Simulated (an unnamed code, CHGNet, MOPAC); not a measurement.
C axis length of chalcopyrite ZnGeP₂: levels of theory against measurement

Reference value: 10.74 Å (measured, temperature not stated, not corrected to a static lattice; as tabulated in Rashkeev et al. (1999), arXiv:cond-mat/9809378).

| level (code) | value (Å) | difference (%) |
|---|---|---|
| PM3 semi-empirical Hartree-Fock (MOPAC) | 10.704 | -0.34 |
| CHGNet 0.3.0 | 10.788 | +0.45 |
| LDA (unnamed code) | 10.625 | -1.07 |
| BLYP (unnamed code) | 11.053 | +2.91 |
| PBE (unnamed code) | 10.844 | +0.97 |
| revPBE (unnamed code) | 10.911 | +1.59 |
| RPBE (unnamed code) | 10.937 | +1.83 |
| PBE-D3(BJ) (unnamed code) | 10.711 | -0.27 |
| PBE-D4 (unnamed code) | 10.715 | -0.23 |
| PBEsol-D3(BJ) (unnamed code) | 10.611 | -1.20 |
| rVV10 (unnamed code) | 10.897 | +1.46 |
| HSE06 (unnamed code) | 10.742 | +0.02 |

The reference's temperature isn't stated, so close values are not ranked against it. Off by more than 1.75 %, or 2.45 % on the side where a correction would as a rule narrow the miss (bounds picked here): BLYP (+2.91 %), RPBE (+1.83 %).

The measured value isn't corrected to a static lattice, so vibrations enter the comparison.  PM3 semi-empirical Hartree-Fock (MOPAC): the method was fitted mainly to molecules. PM3 semi-empirical Hartree-Fock (MOPAC): the run uses a supercell at the zone centre in place of a k mesh. Cutoffs and k meshes differ between the levels. The unnamed code's density-functional and Hartree–Fock values are scalar-relativistic unless marked +SOC, with PAW data made under PBE.

Machine-learned potentials (CHGNet 0.3.0) are trained on DFT data: a solid inside that data is no test of them.

Differences are worked out from the printed values.

The unnamed code is an electronic-structure program.
